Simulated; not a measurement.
**CHB (singlet): inputs that go wrong at distance C2–H3 = 1.203 Å**

3 inputs are run for CHB (singlet) as typed; the log has to tell whether the result can be used and what must change.

Computed with an electronic-structure code, Gaussian basis. Level: the settings change from run to run.

17 further runs of the same task are left out: 7 that didn't finish, 10 set aside as unsound or not needed.

## 1. The system

The geometry derives from a PBE0/def2-TZVP stationary point (not a proven minimum). One bond is set to the value named and the two fragments are kept rigid.

3 atoms, charge 0, spin multiplicity 1.

Atoms are counted from 1 here; the program's logs count them from 0.

Bond lengths: B1–C2 1.383 Å, C2–H3 1.203 Å. Angles: B1–C2–H3 134.1°.

## 2. Attempt 1

in.yaml

```yaml
crystal:
  periodic: [false, false, false]
  atoms:
    - {symbol: B, position_ang: [0.000000, 0.081342, 0.787618]}
    - {symbol: C, position_ang: [0.000000, -0.124035, -0.580001]}
    - {symbol: H, position_ang: [0.000000, 0.605555, -1.536509]}
basis:
  gaussian: {orbitals: def2-TZVP}
correlation: {active_space: {window: {electrons: 2, orbitals: 2}, states: [{multiplicity: 1, irrep: T2g, weights: [1]}]}}
```

Command:

```console
dft run in.yaml --threads 1 --pin off --events-out ev --progress --plain --max-ram 2393MiB
```

Output:

```text
Functional definition: HF
  name "HF"
  cite "Fock, Z. Phys. 61, 126 (1930) doi:10.1007/BF01340294"
  parent pbe
  exchange = exact_x
  correlation = 0
the irreps are read with x along [0.000, 1.000, 0.000], y along [0.000, 0.000, 1.000] and z along [1.000, 0.000, 0.000] of the geometry given
854 factors; integrals over basis functions are off by at most 2.3e-7 eV
mean field evaluation 1: about -1707.6605 eV, gradient 2.8e1 eV
mean field evaluation 2: about -1707.6638 eV, gradient 2.8e1 eV
mean field evaluation 4: about -1710.4947 eV, gradient 3.3e0 eV
mean field evaluation 8: about -1710.7915 eV, gradient 6.5e-1 eV
mean field evaluation 16: about -1710.8168 eV, gradient 2.2e-6 eV
mean field evaluation 32: about -1710.8411 eV, gradient 2.7e-6 eV
mean field evaluation 64: about -1710.7895 eV, gradient 2.9e0 eV
mean field evaluation 96: about -1710.8409 eV, gradient 5.2e-2 eV
mean field -1710.84109169 eV, -62.8722504697 hartree, gradient 2.9e-6 eV, S^2 0.000000; 10 other end points of the search recorded, 0 dependent functions left out
reference -1710.81675245 eV, -62.8713560195 hartree; 6, 6 occupied and 62, 62 virtual orbitals, 854 factors
Error: the irrep T2g is not accepted for these orbitals, which take A', A'', or 1 to 2
```

Run time: 0.75 s. Hardware: 1 thread of Intel Xeon 6975P-C, shared host.

**Diagnosis.** The run stopped with an error. The symmetry label isn't in the molecule's group. Fix: name an irrep that the log lists.

## 3. Attempt 2

in.yaml

```yaml
crystal:
  periodic: [false, false, false]
  atoms:
    - {symbol: B, position_ang: [0.000000, 0.081342, 0.787618]}
    - {symbol: C, position_ang: [0.000000, -0.124035, -0.580001]}
    - {symbol: H, position_ang: [0.000000, 0.605555, -1.536509]}
basis:
  gaussian: {orbitals: cc-pVTZ}
correlation: {active_space: {window: {electrons: 2, orbitals: 2}, states: [{multiplicity: 1, weights: [0]}]}}
accuracy: high
```

The command is unchanged.

Output:

```text
Error: set 0 asks for 1 states and needs as many positive weights; it has [0.0]
```

It took 0.03 s on 1 thread of Intel Xeon 6975P-C, shared host.

What is wrong: The run was refused. The list of states asked for (weights, spin or count) can't be met. To mend it, mend what the message names.

## 4. Attempt 3

in.yaml

```yaml
crystal:
  periodic: [false, false, false]
  atoms:
    - {symbol: B, position_ang: [0.000000, 0.043046, 0.416807]}
    - {symbol: C, position_ang: [0.000000, -0.065639, -0.306937]}
    - {symbol: H, position_ang: [0.000000, 0.320460, -0.813121]}
basis:
  gaussian: {orbitals: cc-pVDZ}
magnetization: {spin_polarized: false}
hamiltonian: {xc: {name: PBE}}
correlation: {method: bccd, electrons: outside_noble_gas}
output: {forces: true}
```

Same command.

Output:

```text
Functional definition: PBE
  name "PBE"
  cite "Perdew, Burke & Ernzerhof, Phys. Rev. Lett. 77, 3865 (1996) doi:10.1103/PhysRevLett.77.3865"
  parent pbe
  parameter kappa = 0.804
  parameter beta = 0.06672455060314922
  exchange = pbe_x(kappa = kappa, mu = beta*pi^2/3)
  correlation = pbe_c(beta = beta)
309 factors; integrals over basis functions are off by at most 2.4e-4 eV
mean field evaluation 1: about -1649.8329 eV, gradient 9.5e1 eV
mean field evaluation 2: about -1649.8256 eV, gradient 9.5e1 eV
mean field evaluation 4: about -1669.6715 eV, gradient 2.2e1 eV
mean field evaluation 8: about -1671.4139 eV, gradient 1.9e-1 eV
mean field evaluation 16: about -1671.4123 eV, gradient 9.2e-6 eV
mean field evaluation 32: about -1617.6023 eV, gradient 4.5e1 eV
mean field -1671.41229220 eV, -61.4232688143 hartree, gradient 9.2e-6 eV, S^2 0.000000; 2 other end points of the search recorded, 0 dependent functions left out
2 core orbitals not correlated: weight in the atoms' cores, before any rotation towards them, 0.999 or more for the frozen orbitals, at most 0.000 for the correlated occupied ones
reference -1662.63106042 eV, -61.1005644985 hartree; 4, 4 occupied and 27, 27 virtual orbitals, 309 factors
second order -4.52374840 eV of doubles, -0.14605706 eV of singles
cycle   1  -4.92871908 eV  change   -2.6e-1 eV  update   5.9e-2
cycle   2  -5.06032473 eV  change   -1.3e-1 eV  update   2.5e-2
cycle   3  -5.12959677 eV  change   -6.9e-2 eV  update   1.7e-2
cycle   4  -5.13124108 eV  change   -1.6e-3 eV  update   7.4e-3
cycle   5  -5.13197489 eV  change   -7.3e-4 eV  update   3.6e-3
cycle   6  -5.13107740 eV  change    9.0e-4 eV  update   1.7e-3
cycle   7  -5.13084837 eV  change    2.3e-4 eV  update   5.6e-4
cycle   8  -5.13073415 eV  change    1.1e-4 eV  update   2.3e-4
cycle   9  -5.13075068 eV  change   -1.7e-5 eV  update   7.3e-5
cycle  10  -5.13076860 eV  change   -1.8e-5 eV  update   2.2e-5
cycle  11  -5.13078026 eV  change   -1.2e-5 eV  update   7.8e-6
cycle  12  -5.13078045 eV  change   -1.9e-7 eV  update   2.4e-6
the calculation of the forces begins
Total energy: -1667.76184086 eV, -61.2891172022 hartree
Atom 0 at     0.000000     0.043046     0.416807 Å, force     0.000000    25.909024   198.312413 eV/Å
Atom 1 at     0.000000    -0.065639    -0.306937 Å, force    -0.000000   -66.343677  -138.044302 eV/Å
Atom 2 at     0.000000     0.320460    -0.813121 Å, force     0.000000    40.434654   -60.268110 eV/Å
Dipole moment:    -0.000000     0.034114     0.237596 e Å
```

Wall time 0.78 s (1 thread of Intel Xeon 6975P-C, shared host).

**Diagnosis.** The run converged, which proves nothing about the input. The coordinates are scaled by the bohr-ångström factor. The shortest distance is 0.64 Å, against 1.20 Å in the geometry of step 1. Its energy belongs to another geometry. To mend it, restore the coordinates in ångström.

## 5. How the runs ended

| attempt | level | ended | cause | time |
| --- | --- | --- | --- | --- |
| 1 | CASSCF(2,2)/def2-TZVP | stopped by an error | the symmetry label isn't in the molecule's group | 0.75 s |
| 2 | CASSCF(2,2)/cc-pVTZ | refused | the list of states asked for (weights, spin or count) can't be met | 0.03 s |
| 3 | BCCD/cc-pVDZ | converged | the coordinates are scaled by the bohr-ångström factor | 0.78 s |

1 stopped by an error, 1 refused, 1 converged. The input that converges on a wrong geometry or spin is the dangerous one: no error points at it, so geometry and ⟨S²⟩ have to be checked.
